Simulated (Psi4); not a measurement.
# NO (nitric oxide) at UCAM-B3LYP/def2-TZVPPD, part 2 of 2

Psi4 1.11. The steps go on from the part before.

## Step 3: The distorted shape at the same level

no.xyz

```xyz
2
NO
N     -1.257450     0.460292    -0.634393
O      0.483620    -0.177030     0.243990
```

no.py

```python
import psi4

psi4.set_memory('2200 MB')
psi4.set_num_threads(1)
psi4.set_output_file('run.log', False)

with open('no.xyz') as f:
    atoms = ''.join(f.readlines()[2:])
mol = psi4.geometry('0 2\n' + atoms + 'symmetry c1')

options = {'reference': 'uks', 'puream': True, 'e_convergence': 1e-09, 'd_convergence': 1e-08, 'scf_type': 'pk', 'dft_radial_points': 99, 'dft_spherical_points': 590, 'maxiter': 100}
psi4.set_options(options)

energy_value = psi4.gradient('cam-b3lyp/def2-TZVPPD')
print('gradient / Eh bohr^-1')
print(energy_value.np.round(6))
```

On the command line:

```console
$ python no.py
```

run.log:

```text
[-0.          0.          0.03483387]]

    h
    h
    h

    -----------------------------------------------------------------------

gradient() will perform analytic gradient computation.

   => Loading Basis Set <=

    Name: DEF2-TZVPPD
    Role: ORBITAL
    Keyword: BASIS

         ---------------------------------------------------------
                                   SCF
                              UKS Reference
                        1 Threads,   2098 MiB Core
         ---------------------------------------------------------

  ==> Geometry <==

    Molecular point group: c1
    Full point group: C_inf_v

    Geometry (in Angstrom), charge = 0, multiplicity = 2:

       Center              X                  Y                   Z               Mass
    ------------   -----------------  -----------------  -----------------  -----------------
         N            0.000000000000    -0.000000000000    -1.093912004304    14.003074004430
         O           -0.000000000000     0.000000000000     0.957687559761    15.994914619570

  Running in c1 symmetry.

  Rotational constants: A = ************  B =      0.53641  C =      0.53641 [cm^-1]
  Rotational constants: A = ************  B =  16081.21391  C =  16081.21391 [MHz]
  Nuclear repulsion =   14.444302054149071

  Charge       = 0
  Multiplicity = 2
  Electrons    = 15
  Nalpha       = 8
  Nbeta        = 7

  ==> Algorithm <==

  SCF Algorithm Type is PK.
  DIIS enabled.
  MOM disabled.
  Fractional occupation disabled.
  Guess Type is SAD.
  Energy threshold   = 1.00e-09
  Density threshold  = 1.00e-08
  Integral threshold = 1.00e-12

  ==> Primary Basis <==

  Basis Set: DEF2-TZVPPD
    Blend: DEF2-TZVPPD
    Number of shells: 27
    Number of basis functions: 77
    Number of Cartesian functions: 89
    Spherical Harmonics?: true
    Max angular momentum: 3

  ==> DFT Potential <==

   => LibXC <=

    Version 7.1.2

   => Composite Functional: CAM-B3LYP <=

    CAM-B3LYP Hyb-GGA Exchange-Correlation Functional

    Deriv               =              1
    GGA                 =           TRUE
    Meta                =          FALSE

    Exchange Hybrid     =           TRUE
    MP2 Hybrid          =          FALSE

   => Exchange Functionals <=

    0.3500         Becke 88 [omega = 0.3300]
    0.4600   Short-range recipe for B88 functional - erf [omega = 0.3300]

   => Exact (HF) Exchange <=

    0.4600            HF,LR [omega = 0.3300]
    0.1900               HF

   => Correlation Functionals <=

    0.1900   Vosko, Wilk & Nusair (VWN5)
    0.8100   Lee, Yang & Parr

   => LibXC Density Thresholds  <==

    XC_HYB_GGA_XC_CAM_B3LYP:  1.00E-14

   => Molecular Quadrature <=

    Radial Scheme          =       TREUTLER
    Pruning Scheme         =           NONE
    Nuclear Scheme         =       TREUTLER

    Blocking Scheme        =         OCTREE
    BS radius alpha        =              1
    Pruning alpha          =              1
    Radial Points          =             99
    Spherical Points       =            590
    Total Points           =         115404
    Total Blocks           =            942
    Max Points             =            256
    Max Functions          =             76
    Weights Tolerance      =       1.00E-15

  ==> Integral Setup <==

  Using in-core PK algorithm.
   Calculation information:
      Number of atoms:                   2
      Number of AO shells:              27
      Number of primitives:             45
      Number of atomic orbitals:        89
      Number of basis functions:        77

      Integral cutoff                 1.00e-12
      Number of threads:                 1

  Performing in-core PK
  Using 13531518 doubles for integral storage.
  We computed 69625 shell quartets total.
  Whereas there are 71631 unique shell quartets.

  Computing range-separated integrals for PK
  We computed 69625 wK shell quartets total.
  Whereas there are 71631 wK unique shell quartets.

  ==> DiskJK: Disk-Based J/K Matrices <==

    J tasked:                  Yes
    K tasked:                  Yes
    wK tasked:                 Yes
    Omega:               3.300E-01
    Memory [MiB]:             1342
    Schwarz Cutoff:          1E-12

  Cached 100.0% of DFT collocation blocks in 0.225 [GiB].

  Minimum eigenvalue in the overlap matrix is 3.6868758913E-03.
  Reciprocal condition number of the overlap matrix is 7.8398550193E-04.
    Using symmetric orthogonalization.

  ==> Pre-Iterations <==

  SCF Guess: Superposition of Atomic Densities via on-the-fly atomic UHF (no occupation information).

   -------------------------
    Irrep   Nso     Nmo
   -------------------------
     A         77      77
   -------------------------
    Total      77      77
   -------------------------

  ==> Iterations <==

                        Total Energy        Delta E     RMS |[F,P]|

   @UKS iter SAD:  -128.50041523845175   -1.28500e+02   0.00000e+00
   @UKS iter   1:  -129.03462462868583   -5.34209e-01   1.33636e-02 DIIS/ADIIS
   @UKS iter   2:  -121.56957963097911    7.46504e+00   3.75580e-02 DIIS/ADIIS
   @UKS iter   3:  -129.40440042727039   -7.83482e+00   8.61171e-03 DIIS/ADIIS
   @UKS iter   4:  -129.44187109699325   -3.74707e-02   7.40289e-03 DIIS/ADIIS
   @UKS iter   5:  -129.44239692099796   -5.25824e-04   7.43486e-03 DIIS/ADIIS
   @UKS iter   6:  -129.51931789046327   -7.69210e-02   5.48173e-03 DIIS/ADIIS
   @UKS iter   7:  -129.56970141511590   -5.03835e-02   4.41867e-03 DIIS/ADIIS
   @UKS iter   8:  -129.59325309130531   -2.35517e-02   3.72625e-03 DIIS/ADIIS
   @UKS iter   9:  -129.63624370673230   -4.29906e-02   2.03564e-03 DIIS/ADIIS
   @UKS iter  10:  -129.66096876364452   -2.47251e-02   8.40926e-04 DIIS/ADIIS
   @UKS iter  11:  -129.67044131113656   -9.47255e-03   5.53977e-04 DIIS/ADIIS
   @UKS iter  12:  -129.67704475468923   -6.60344e-03   2.37411e-04 DIIS/ADIIS
   @UKS iter  13:  -129.67716601896950   -1.21264e-04   7.59018e-05 DIIS
   @UKS iter  14:  -129.67730037806743   -1.34359e-04   2.08726e-05 DIIS
   @UKS iter  15:  -129.67730729500238   -6.91693e-06   4.53318e-06 DIIS
   @UKS iter  16:  -129.67730773712807   -4.42126e-07   1.70574e-06 DIIS
   @UKS iter  17:  -129.67730779112887   -5.40008e-08   3.74587e-07 DIIS
   @UKS iter  18:  -129.67730779398335   -2.85448e-09   7.49985e-08 DIIS
   @UKS iter  19:  -129.67730779406412   -8.07745e-11   1.31507e-08 DIIS
   @UKS iter  20:  -129.67730779406560   -1.47793e-12   3.57470e-09 DIIS
  Energy and wave function converged.

  ==> Post-Iterations <==

   Electrons on quadrature grid:
      Nalpha   =    7.9999999916 ; deviation = -8.413e-09
      Nbeta    =    7.0000000173 ; deviation = 1.733e-08
      Ntotal   =   15.0000000089 ; deviation = 8.919e-09

   @Spin Contamination Metric:   1.577611798E+00
   @S^2 Expected:                7.500000000E-01
   @S^2 Observed:                2.327611798E+00
   @S   Expected:                5.000000000E-01
   @S   Observed:                5.000000000E-01

    Orbital Energies [Eh]
    ---------------------

    Alpha Occupied:

       1A    -19.291922     2A    -14.554246     3A     -0.968084
       4A     -0.892112     5A     -0.463313     6A     -0.457302
       7A     -0.455119     8A     -0.392051

    Alpha Virtual:

       9A     -0.113275    10A     -0.089218    11A      0.076133
      12A      0.109738    13A      0.111190    14A      0.114422
      15A      0.163642    16A      0.313825    17A      0.313910
      18A      0.332844    19A      0.333591    20A      0.360431
      21A      0.398039    22A      0.400411    23A      0.455393
      24A      0.455861    25A      0.494662    26A      0.548088
      27A      0.554483    28A      0.559383    29A      0.654951
      30A      0.731392    31A      0.737955    32A      0.768668
      33A      1.014371    34A      1.257794    35A      1.259055
      36A      1.259056    37A      1.259870    38A      1.368915
      39A      1.769142    40A      1.772890    41A      1.775089
      42A      1.782858    43A      1.831709    44A      2.057644
      45A      2.057775    46A      2.156367    47A      2.291491
      48A      2.718037    49A      2.745207    50A      2.876766
      51A      3.205354    52A      3.850946    53A      3.850946
      54A      3.854916    55A      3.854918    56A      3.881733
      57A      3.883008    58A      4.001536    59A      4.529079
      60A      4.529087    61A      4.531197    62A      4.531706
      63A      4.658343    64A      5.188789    65A      5.192950
      66A      5.193901    67A      5.194951    68A      5.233414
      69A      5.239131    70A      5.432095    71A      6.407311
      72A      6.418977    73A      6.435002    74A      6.465238
      75A      6.674339    76A     31.347103    77A     43.232321

    Beta Occupied:

       1A    -19.337176     2A    -14.499042     3A     -1.084768
       4A     -0.729818     5A     -0.520018     6A     -0.502129
       7A     -0.445125

    Beta Virtual:

       8A     -0.076188     9A     -0.072816    10A     -0.053785
      11A      0.076536    12A      0.108422    13A      0.108703
      14A      0.111887    15A      0.170538    16A      0.319347
      17A      0.319594    18A      0.350130    19A      0.353032
      20A      0.364634    21A      0.418151    22A      0.425115
      23A      0.452838    24A      0.453330    25A      0.482385
      26A      0.547944    27A      0.562073    28A      0.578233
      29A      0.671945    30A      0.711080    31A      0.728312
      32A      0.751629    33A      1.009368    34A      1.334075
      35A      1.337771    36A      1.349212    37A      1.349227
      38A      1.387656    39A      1.707212    40A      1.714033
      41A      1.714500    42A      1.743627    43A      1.847696
      44A      2.156989    45A      2.160733    46A      2.245209
      47A      2.320088    48A      2.629564    49A      2.686482
      50A      2.804934    51A      3.139562    52A      3.971958
      53A      3.971964    54A      3.974531    55A      3.974532
      56A      3.991645    57A      3.994080    58A      4.100319
      59A      4.671784    60A      4.676979    61A      4.695950
      62A      4.695970    63A      4.760221    64A      5.104780
      65A      5.106689    66A      5.110097    67A      5.118048
      68A      5.142717    69A      5.182426    70A      5.371347
      71A      6.290271    72A      6.302790    73A      6.306950
      74A      6.350096    75A      6.551040    76A     31.407044
      77A     43.184210

    Final Occupation by Irrep:
              A
    DOCC [     7 ]
    SOCC [     1 ]
    NA   [     8 ]
    NB   [     7 ]

  @UKS Final Energy:  -129.67730779406560

   => Energetics <=

    Nuclear Repulsion Energy =             14.4443020541490714
    One-Electron Energy =                -205.9521564720929518
    Two-Electron Energy =                  73.0294554442612451
    DFT Exchange-Correlation Energy =     -11.1989088203829397
    Empirical Dispersion Energy =           0.0000000000000000
    VV10 Nonlocal Energy =                  0.0000000000000000
    Total Energy =                       -129.6773077940655980

  UHF NO Occupations:
  HONO-2 :    6  A 1.6250431
  HONO-1 :    7  A 1.1916497
  HONO-0 :    8  A 1.0000000
  LUNO+0 :    9  A 0.8083503
  LUNO+1 :   10  A 0.3749569
  LUNO+2 :   11  A 0.0013634
  LUNO+3 :   12  A 0.0006698

Computation Completed

Properties will be evaluated at   0.000000,   0.000000,   0.000000 [a0]

Properties computed using the SCF density matrix

 Multipole Moments:

 ------------------------------------------------------------------------------------
     Multipole            Electronic (a.u.)      Nuclear  (a.u.)        Total (a.u.)
 ------------------------------------------------------------------------------------

 L = 1.  Multiply by 2.5417464519 to convert [e a0] to [Debye]
 Dipole X            :          0.0000000           -0.0000000            0.0000000
 Dipole Y            :         -0.0000000            0.0000000           -0.0000000
 Dipole Z            :         -0.2982979            0.0077790           -0.2905190
 Magnitude           :                                                    0.2905190

 ------------------------------------------------------------------------------------

	total time  =         27 seconds =       0.45 minutes

         ------------------------------------------------------------
                                   SCF GRAD
         ------------------------------------------------------------

  ==> Geometry <==

    Molecular point group: c1
    Full point group: C_inf_v

    Geometry (in Angstrom), charge = 0, multiplicity = 2:

       Center              X                  Y                   Z               Mass
    ------------   -----------------  -----------------  -----------------  -----------------
         N            0.000000000000    -0.000000000000    -1.093912004304    14.003074004430
         O           -0.000000000000     0.000000000000     0.957687559761    15.994914619570

  Nuclear repulsion =   14.444302054149071

  ==> Basis Set <==

  Basis Set: DEF2-TZVPPD
    Blend: DEF2-TZVPPD
    Number of shells: 27
    Number of basis functions: 77
    Number of Cartesian functions: 89
    Spherical Harmonics?: true
    Max angular momentum: 3

  ==> DirectJKGrad: Integral-Direct SCF Gradients <==

    Gradient:                    1
    J tasked:                  Yes
    K tasked:                  Yes
    wK tasked:                 Yes
    Omega:               3.300E-01
    Integrals threads:           1
    Schwarz Cutoff:          1E-12

  ==> DFT Potential <==

   => LibXC <=

    Version 7.1.2

   => Composite Functional: CAM-B3LYP <=

    CAM-B3LYP Hyb-GGA Exchange-Correlation Functional

    Deriv               =              1
    GGA                 =           TRUE
    Meta                =          FALSE

    Exchange Hybrid     =           TRUE
    MP2 Hybrid          =          FALSE

   => Exchange Functionals <=

    0.3500         Becke 88 [omega = 0.3300]
    0.4600   Short-range recipe for B88 functional - erf [omega = 0.3300]

   => Exact (HF) Exchange <=

    0.4600            HF,LR [omega = 0.3300]
    0.1900               HF

   => Correlation Functionals <=

    0.1900   Vosko, Wilk & Nusair (VWN5)
    0.8100   Lee, Yang & Parr

   => LibXC Density Thresholds  <==

    XC_HYB_GGA_XC_CAM_B3LYP:  1.00E-14

   => Molecular Quadrature <=

    Radial Scheme          =       TREUTLER
    Pruning Scheme         =           NONE
    Nuclear Scheme         =       TREUTLER

    Blocking Scheme        =         OCTREE
    BS radius alpha        =              1
    Pruning alpha          =              1
    Radial Points          =             99
    Spherical Points       =            590
    Total Points           =         115404
    Total Blocks           =            942
    Max Points             =            256
    Max Functions          =             76
    Weights Tolerance      =       1.00E-15

  -Total Gradient:
     Atom            X                  Y                   Z
    ------   -----------------  -----------------  -----------------
       1        0.000000000000     0.000000000000    -0.034833852230
       2       -0.000000000000     0.000000000000     0.034833872963

	total time  =         11 seconds =       0.18 minutes
```

The script printed:

```text
gradient / Eh bohr^-1
[[ 0.        0.       -0.034834]
 [-0.        0.        0.034834]]
```

Run time: 41 s. Hardware: 1 thread of Intel Xeon at 2.50GHz (Skylake/Cascade Lake), shared host; peak memory 0.54 GiB.

## Step 4: Outcome

What follows sums up all 2 parts.

Level: UCAM-B3LYP/def2-TZVPPD.

```
                                                         quantity          value
                                        first shape: total energy  -129.90381 Eh
                                       first shape: dipole moment         0.12 D
                  first shape: HOMO energy (highest over α and β)       -7.90 eV
                   first shape: LUMO energy (lowest over α and β)       -1.36 eV
                                                first shape: ⟨S²⟩          0.754
                            first shape: largest force on an atom     0.090 eV/Å
                                    distorted shape: total energy  -129.67731 Eh
                                   distorted shape: dipole moment         0.74 D
              distorted shape: HOMO energy (highest over α and β)      -10.67 eV
               distorted shape: LUMO energy (lowest over α and β)       -3.08 eV
                                            distorted shape: ⟨S²⟩          2.328
                        distorted shape: largest force on an atom     1.791 eV/Å
energy change with the N1–O2 bond stretched from 1.140 to 2.052 Å       6.164 eV
```

**Reading.** With the N1–O2 bond stretched from 1.140 to 2.052 Å the energy rises by 6.16 eV (595 kJ/mol). The first shape isn't relaxed at this level, so the change isn't measured from a minimum. The measured dipole moment is 0.15 D (NIST CCCBDB); the computed value is 0.03 D (19 %) too low. ⟨S²⟩ (distorted shape) is 2.33 where a pure doublet has 0.75: the reference is spin-contaminated.
